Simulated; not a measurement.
# B3 (quartet): from Hartree-Fock to the top rungs at distance B1–B2 = 1.522 Å, 6-31G, part 2 of 2

Gaussian basis; 6-31G, core rule «outside noble gas», up to 3 orbitals frozen. The steps go on from the part before.

**10. CCSDTQ on UHF**

in.yaml

```yaml
crystal:
  periodic: [false, false, false]
  atoms:
    - {symbol: B, position_ang: [0.000000, 0.000000, 1.521500]}
    - {symbol: B, position_ang: [0.000000, 0.000000, 0.000000]}
    - {symbol: B, position_ang: [0.000000, 0.000000, -1.521500]}
basis:
  gaussian: {orbitals: 6-31G}
magnetization: {spin_polarized: true, initial_magnetization: 3}
correlation: {method: ccsdtq, electrons: outside_noble_gas}
```

The run is started by

```
dft run in.yaml --threads 2 --pin off --events-out ev --progress --plain --max-ram 15360MiB --backend cuda --devices 0, --max-vram 18GiB
```

Standard output, shortened:

```text
Functional definition: HF
  name "HF"
  cite "Fock, Z. Phys. 61, 126 (1930) doi:10.1007/BF01340294"
  parent pbe
[...]
590 factors; integrals over basis functions are off by at most 1.2e-7 eV
[...]
mean field -2006.74837390 eV, -73.7466425180 hartree, gradient 8.9e-7 eV, S^2 4.401894; 34 other end points of the search recorded, 0 dependent functions left out
determinant -2006.74837390 eV, -73.7466425180 hartree, with singles and doubles -2010.13651474 eV, -73.8711543974 hartree
determinant -2006.71874785 eV, -73.7455537805 hartree, with singles and doubles -2010.46277939 eV, -73.8831444020 hartree
determinant -2006.71573338 eV, -73.7454430010 hartree, with singles and doubles -2010.43517394 eV, -73.8821299202 hartree
determinant -2006.52113936 eV, -73.7382918025 hartree, with singles and doubles -2010.45441120 eV, -73.8828368767 hartree
[...]
determinant -2006.74837390 eV, -73.7466425180 hartree, with singles and doubles -2010.38517206 eV, -73.8802923852 hartree
determinant -2006.71874785 eV, -73.7455537805 hartree, with singles and doubles -2010.49065853 eV, -73.8841689416 hartree
determinant -2006.71573338 eV, -73.7454430010 hartree, with singles and doubles -2010.48363366 eV, -73.8839107821 hartree
determinant -2006.52113936 eV, -73.7382918025 hartree, with singles and doubles -2010.46607493 eV, -73.8832655110 hartree
3 core orbitals not correlated: weight in the atoms' cores, before any rotation towards them, 1.000 or more for the frozen orbitals, at most 0.000 for the correlated occupied ones
reference -2006.52113936 eV, -73.7382918025 hartree; 6, 3 occupied and 18, 21 virtual orbitals, 590 factors
second order -3.23486748 eV of doubles, -0.00000000 eV of singles
cycle   1  -3.54205509 eV  change   -3.1e-1 eV  update   1.1e-1
[...]
cycle  28  -4.39923580 eV  change   -7.6e-7 eV  update   3.9e-7
Total energy: -2010.92037516 eV, -73.8999607362 hartree
```

Wall time 30 s (1 × H100 (card shared with other runs) with 2 threads of AMD EPYC 7R13, shared host); peak host memory 0.86 GiB.

From the report: ⟨S²⟩ of the determinant 3.758 (pure quartet: 3.75); correlation -4.3992 eV; T1 0.032; largest double amplitude 0.22.

**11. CASSCF and MRCISD+Q, 5 electrons in 5 orbitals**

in.yaml: that of step 10 with these lines changed.

```diff
@@ -8,3 +8,3 @@
   gaussian: {orbitals: 6-31G}
-magnetization: {spin_polarized: true, initial_magnetization: 3}
-correlation: {method: ccsdtq, electrons: outside_noble_gas}
+magnetization: {spin_polarized: false, initial_magnetization: 3}
+correlation: {method: fic_mrcisd_q, electrons: outside_noble_gas, active_space: {window: {electrons: 5, orbitals: 5}}}
```

The run is started by

```
dft run in.yaml --threads 1 --pin off --events-out ev --progress --plain --max-ram 2560MiB --backend cpu
```

Standard output, shortened:

```text
Functional definition: HF
  name "HF"
  cite "Fock, Z. Phys. 61, 126 (1930) doi:10.1007/BF01340294"
  parent pbe
[...]
378 factors; integrals over basis functions are off by at most 1.3e-4 eV
[...]
mean field -2006.46617906 eV, -73.7362720490 hartree, gradient 1.1e-6 eV, S^2 3.750000; 11 other end points of the search recorded, 0 dependent functions left out
reference -2006.46617906 eV, -73.7362720490 hartree; 9, 6 occupied and 18, 21 virtual orbitals, 378 factors
state -2007.44386055 eV, -73.7722011808 hartree
contracted CI cycle   1: correlation 0.00000000 eV, 0.0000000000 hartree, residual 1.12e1 eV
contracted CI cycle   2: correlation -2.82122519 eV, -0.1036781136 hartree, residual 2.13e0 eV
contracted CI cycle   3: correlation -2.97778113 eV, -0.1094314381 hartree, residual 8.58e-1 eV
contracted CI cycle   4: correlation -3.00201662 eV, -0.1103220758 hartree, residual 3.64e-1 eV
[...]
contracted CI cycle   5: correlation -2.90391448 eV, -0.1067168889 hartree, residual 2.73e-1 eV
contracted CI cycle   6: correlation -2.90644414 eV, -0.1068098521 hartree, residual 1.43e-1 eV
contracted CI cycle   7: correlation -2.90725836 eV, -0.1068397743 hartree, residual 7.76e-2 eV
contracted CI cycle   8: correlation -2.90748690 eV, -0.1068481728 hartree, residual 3.33e-2 eV
contracted CI cycle   9: correlation -2.90752229 eV, -0.1068494732 hartree, residual 1.32e-2 eV
contracted CI cycle  10: correlation -2.90752779 eV, -0.1068496756 hartree, residual 5.50e-3 eV
contracted CI cycle  11: correlation -2.90752878 eV, -0.1068497118 hartree, residual 2.15e-3 eV
contracted CI cycle  12: correlation -2.90752893 eV, -0.1068497173 hartree, residual 8.90e-4 eV
state -2006.56998675 eV, -73.7400869112 hartree; corrected -2009.76667695 eV, -73.8575631092 hartree
state -2007.44386055 eV, -73.7722011808 hartree; corrected -2010.76071949 eV, -73.8940934987 hartree
Total energy: -2010.76071949 eV, -73.8940934987 hartree
```

It took 1.7 s on 1 thread of AMD EPYC 7R13, shared host.

From the report: 4 determinants; active occupations 1.64, 1.02, 1.00, 0.98, 0.36.

**12. CASSCF and NEVPT2, 5 electrons in 5 orbitals**

in.yaml: that of step 11 with these lines changed.

```diff
@@ -9,2 +9,2 @@
 magnetization: {spin_polarized: false, initial_magnetization: 3}
-correlation: {method: fic_mrcisd_q, electrons: outside_noble_gas, active_space: {window: {electrons: 5, orbitals: 5}}}
+correlation: {method: sc_nevpt2, electrons: outside_noble_gas, active_space: {window: {electrons: 5, orbitals: 5}}}
```

Same command.

Standard output, shortened:

```text
Functional definition: HF
  name "HF"
  cite "Fock, Z. Phys. 61, 126 (1930) doi:10.1007/BF01340294"
  parent pbe
[...]
378 factors; integrals over basis functions are off by at most 1.3e-4 eV
[...]
mean field -2006.46617906 eV, -73.7362720490 hartree, gradient 1.1e-6 eV, S^2 3.750000; 11 other end points of the search recorded, 0 dependent functions left out
reference -2006.46617906 eV, -73.7362720490 hartree; 9, 6 occupied and 18, 21 virtual orbitals, 378 factors
state -2007.44386055 eV, -73.7722011808 hartree
state -2007.44386055 eV, -73.7722011808 hartree; corrected -2009.80704020 eV, -73.8590464314 hartree
state -2006.56998675 eV, -73.7400869112 hartree
state -2006.56998675 eV, -73.7400869112 hartree; corrected -2008.69855013 eV, -73.8183101726 hartree
state -2007.44386055 eV, -73.7722011808 hartree; corrected -2009.80704020 eV, -73.8590464314 hartree
Total energy: -2009.80704020 eV, -73.8590464314 hartree
```

Run time: 0.85 s. Hardware: 1 thread of AMD EPYC 7R13, shared host.

From the report: 4 determinants; active occupations 1.64, 1.02, 1.00, 0.98, 0.36.

**13. CASSCF and MRCISD+Q, 9 electrons in 12 orbitals**

in.yaml: that of step 12 with these lines changed.

```diff
@@ -9,2 +9,2 @@
 magnetization: {spin_polarized: false, initial_magnetization: 3}
-correlation: {method: sc_nevpt2, electrons: outside_noble_gas, active_space: {window: {electrons: 5, orbitals: 5}}}
+correlation: {method: fic_mrcisd_q, electrons: outside_noble_gas, active_space: {window: {electrons: 9, orbitals: 12}, shells: [{species: B, l: s, shell: 2}, {species: B, l: p, shell: 2}]}}
```

The run is started by

```
dft run in.yaml --threads 2 --pin off --events-out ev --progress --plain --max-ram 15360MiB --backend cuda --devices 0, --max-vram 18GiB
```

Standard output, shortened:

```text
Functional definition: HF
  name "HF"
  cite "Fock, Z. Phys. 61, 126 (1930) doi:10.1007/BF01340294"
  parent pbe
[...]
590 factors; integrals over basis functions are off by at most 1.2e-7 eV
[...]
mean field -2006.46621850 eV, -73.7362734982 hartree, gradient 1.1e-6 eV, S^2 3.750000; 11 other end points of the search recorded, 0 dependent functions left out
reference -2006.46621850 eV, -73.7362734982 hartree; 9, 6 occupied and 18, 21 virtual orbitals, 590 factors
state -2009.98940401 eV, -73.8657481776 hartree
contracted CI cycle   1: correlation 0.00000000 eV, 0.0000000000 hartree, residual 6.25e0 eV
contracted CI cycle   2: correlation -0.87110859 eV, -0.0320126503 hartree, residual 1.29e0 eV
contracted CI cycle   3: correlation -0.90377985 eV, -0.0332132969 hartree, residual 2.58e-1 eV
contracted CI cycle   4: correlation -0.90518212 eV, -0.0332648293 hartree, residual 5.89e-2 eV
contracted CI cycle   5: correlation -0.90524631 eV, -0.0332671881 hartree, residual 1.37e-2 eV
contracted CI cycle   6: correlation -0.90524982 eV, -0.0332673174 hartree, residual 3.19e-3 eV
contracted CI cycle   7: correlation -0.90525002 eV, -0.0332673246 hartree, residual 7.12e-4 eV
state -2009.98940401 eV, -73.8657481776 hartree; corrected -2010.91543070 eV, -73.8997790309 hartree
Total energy: -2010.91543070 eV, -73.8997790309 hartree
Checks for a lower state left out: starts, orbital_swaps
```

Wall time 13 s (1 × H100 (card shared with other runs) with 2 threads of AMD EPYC 7R13, shared host); peak host memory 1.2 GiB.

From the report: 25,410 determinants; active occupations 1.97, 1.95, 1.76, 1.01, 0.98, 0.95, 0.22, 0.06, 0.04, 0.02, 0.02, 0.01.

**14. CASSCF and NEVPT2, 9 electrons in 12 orbitals**

in.yaml

```yaml
crystal:
  periodic: [false, false, false]
  atoms:
    - {symbol: B, position_ang: [0.000000, 0.000000, 1.521500]}
    - {symbol: B, position_ang: [0.000000, 0.000000, 0.000000]}
    - {symbol: B, position_ang: [0.000000, 0.000000, -1.521500]}
basis:
  gaussian: {orbitals: 6-31G}
magnetization: {spin_polarized: false, initial_magnetization: 3}
correlation: {method: sc_nevpt2, electrons: outside_noble_gas, active_space: {window: {electrons: 9, orbitals: 12}, shells: [{species: B, l: s, shell: 2}, {species: B, l: p, shell: 2}]}}
```

Launched as before.

Standard output, shortened:

```text
Functional definition: HF
  name "HF"
  cite "Fock, Z. Phys. 61, 126 (1930) doi:10.1007/BF01340294"
  parent pbe
[...]
590 factors; integrals over basis functions are off by at most 1.2e-7 eV
[...]
mean field -2006.46621850 eV, -73.7362734982 hartree, gradient 1.1e-6 eV, S^2 3.750000; 11 other end points of the search recorded, 0 dependent functions left out
reference -2006.46621850 eV, -73.7362734982 hartree; 9, 6 occupied and 18, 21 virtual orbitals, 590 factors
state -2009.98940401 eV, -73.8657481776 hartree
state -2009.98940401 eV, -73.8657481776 hartree; corrected -2010.64578522 eV, -73.8898697421 hartree
Total energy: -2010.64578522 eV, -73.8898697421 hartree
Checks for a lower state left out: starts, orbital_swaps
```

Wall time 5.5 s (1 × H100 (card shared with other runs) with 2 threads of AMD EPYC 7R13, shared host); peak host memory 0.78 GiB.

From the report: 25,410 determinants; active occupations 1.97, 1.95, 1.76, 1.01, 0.98, 0.95, 0.22, 0.06, 0.04, 0.02, 0.02, 0.01.

**15. Full CI**

in.yaml

```yaml
crystal:
  periodic: [false, false, false]
  atoms:
    - {symbol: B, position_ang: [0.000000, 0.000000, 1.521500]}
    - {symbol: B, position_ang: [0.000000, 0.000000, 0.000000]}
    - {symbol: B, position_ang: [0.000000, 0.000000, -1.521500]}
basis:
  gaussian: {orbitals: 6-31G}
magnetization: {spin_polarized: false, initial_magnetization: 3}
correlation: {method: fci, electrons: outside_noble_gas}
```

Same command.

Standard output, shortened:

```text
Functional definition: HF
  name "HF"
  cite "Fock, Z. Phys. 61, 126 (1930) doi:10.1007/BF01340294"
  parent pbe
[...]
590 factors; integrals over basis functions are off by at most 1.2e-7 eV
[...]
mean field -2006.46621850 eV, -73.7362734982 hartree, gradient 1.1e-6 eV, S^2 3.750000; 11 other end points of the search recorded, 0 dependent functions left out
[...]
determinant -2006.46621850 eV, -73.7362734982 hartree, with singles and doubles -2010.45277290 eV, -73.8827766702 hartree
determinant -2004.94664075 eV, -73.6804300460 hartree, with singles and doubles -2009.66014808 eV, -73.8536482455 hartree
determinant -2004.47812644 eV, -73.6632124628 hartree, with singles and doubles -2007.99310018 eV, -73.7923853648 hartree
determinant -2004.13609820 eV, -73.6506431566 hartree, with singles and doubles -2008.99542908 eV, -73.8292202727 hartree
unrestricted determinant -2006.74837386 eV, -73.7466425163 hartree, S^2 4.4019
3 core orbitals not correlated: weight in the atoms' cores, before any rotation towards them, 1.000 or more for the frozen orbitals, at most 0.000 for the correlated occupied ones
reference -2006.46621850 eV, -73.7362734982 hartree; 6, 3 occupied and 18, 21 virtual orbitals, 590 factors
state -2010.92334477 eV, -73.9000698674 hartree
Total energy: -2010.92334477 eV, -73.9000698674 hartree
```

Run time: 35 s. Hardware: 1 × H100 (card shared with other runs) with 2 threads of AMD EPYC 7R13, shared host; peak host memory 1.3 GiB.

From the report: 34,054,048 determinants, symmetry B2g.

**16. How many determinants matter**

Natural occupations of the FCI state about the gap (report; correlated orbitals 1 to 10): 1.963, 1.941, 1.754, 1.011, 0.977, 0.948, 0.216, 0.064, 0.037, 0.025. The count of effectively unpaired electrons, Σ n²(2 − n)², is 3.37; a single determinant of this spin has 3.

**17. Misses and costs**

The yardstick is full CI for this spin, exact in this basis with these frozen cores. Rows without a time are mean-field rows or come out of runs for another level: lower rungs of the coupled-cluster runs, CASSCF and MRCISD of the multireference runs, or the Hartree-Fock search.

Differences are taken before rounding.

| method | energy from the lowest ROHF (kcal/mol) | from FCI (kcal/mol) | time |
| --- | --- | --- | --- |
| RMP2 | -55.48 | +47.30 |  |
| UMP2 | -75.86 | +26.92 |  |
| CISD | -86.98 | +15.81 | 3.2 s |
| RCCSD | -92.89 | +9.89 |  |
| UCCSD | -92.24 | +10.55 |  |
| RCCSD(T) | -105.47 | -2.69 | 2.1 s |
| UCCSD(T) | -99.94 | +2.85 | 4.8 s |
| BCCD(T) | -99.73 | +3.06 | 2.8 s |
| RCCSDT | -102.33 | +0.45 |  |
| UCCSDT | -102.05 | +0.74 |  |
| RCCSDT(Q) | -105.27 | -2.48 | 8 s |
| UCCSDT(Q) | -102.78 | 0.00 | 9.5 s |
| RCCSDTQ | -102.73 | +0.05 | 39 s (GPU) |
| UCCSDTQ | -102.72 | +0.07 | 30 s (GPU) |
| CASSCF pair | -22.55 | +80.24 |  |
| NEVPT2 pair | -77.04 | +25.74 | 0.85 s |
| MRCISD pair | -91.88 | +10.91 |  |
| MRCISD+Q pair | -99.03 | +3.75 | 1.7 s |
| CASSCF valence | -81.25 | +21.54 |  |
| NEVPT2 valence | -96.38 | +6.40 | 5.5 s (GPU) |
| MRCISD valence | -102.12 | +0.66 |  |
| MRCISD+Q valence | -102.60 | +0.18 | 13 s (GPU) |
| FCI | -102.78 | 0 | 35 s (GPU) |

Some runs used a GPU and others CPU threads alone; cost is compared among the CPU runs only.

Among the levels timed on like hardware, those that no quicker one beats, quickest first: NEVPT2 pair (0.85 s, +25.74 kcal/mol); MRCISD+Q pair (1.7 s, +3.75 kcal/mol); RCCSD(T) (2.1 s, -2.69 kcal/mol); RCCSDT(Q) (8 s, -2.48 kcal/mol); UCCSDT(Q) (9.5 s, 0.00 kcal/mol).

Left out of the table: ROHF, UHF (another determinant or state than the rows shown).

The program flags UCCSD(T), BCCD(T) as in doubt (see the logs), so read those rows with care; the flags are large difference.

**18. Outcome**

The summary covers parts 1 to 2.

| quantity | value |
| --- | --- |
| FCI from the ROHF energy | -4.4572 eV |
| RMP2 from FCI | +47.30 kcal/mol |
| UMP2 from FCI | +26.92 kcal/mol |
| RCCSD from FCI | +9.89 kcal/mol |
| RCCSD(T) from FCI | -2.69 kcal/mol |
| UCCSD(T) from FCI | +2.85 kcal/mol |
| RCCSDT(Q) from FCI | -2.48 kcal/mol |
| UCCSDT(Q) from FCI | 0.00 kcal/mol |
| NEVPT2 pair from FCI | +25.74 kcal/mol |
| MRCISD+Q pair from FCI | +3.75 kcal/mol |
| NEVPT2 valence from FCI | +6.40 kcal/mol |
| levels within 1 kcal/mol (43 meV) | RCCSDT, UCCSDT, UCCSDT(Q), RCCSDTQ, UCCSDTQ, MRCISD valence, MRCISD+Q valence |
| T1 diagnostic | 0.305 |
| effectively unpaired electrons | 3.37 |

**Reading.** RCCSD(T) misses by -2.69 kcal/mol, 2.6 % of the correlation energy. CCSD(T) misses by -2.69 kcal/mol on the restricted determinant and by +2.85 kcal/mol on the unrestricted one; the two need not hold the same state or core. RCCSD(T), RCCSDT(Q) fall below full CI, which methods that aren't variational can do. The occupations show static correlation (3.37 effectively unpaired electrons where one determinant has 3). Of the multireference levels listed MRCISD+Q valence comes nearest in total energy (+0.18 kcal/mol), which doesn't show that its space is the better one. Coupled cluster took another determinant than the lowest Hartree-Fock one. These misses are within one basis, not against nature; the frozen cores of restricted and unrestricted runs differ, which can shift their rows.

Levels on UHF freeze UHF's core orbitals, full CI those of ROHF, so the U rows can settle a little off it for that reason alone.

With open shells the CI space here admits some higher excitations, so it is larger than plain CISD.

UCCSDT(Q) reaches 0.00 kcal/mol from the reference in 9.5 s; the quickest level in the cost chart, NEVPT2 pair, takes 0.85 s and misses by 25.74 kcal/mol.
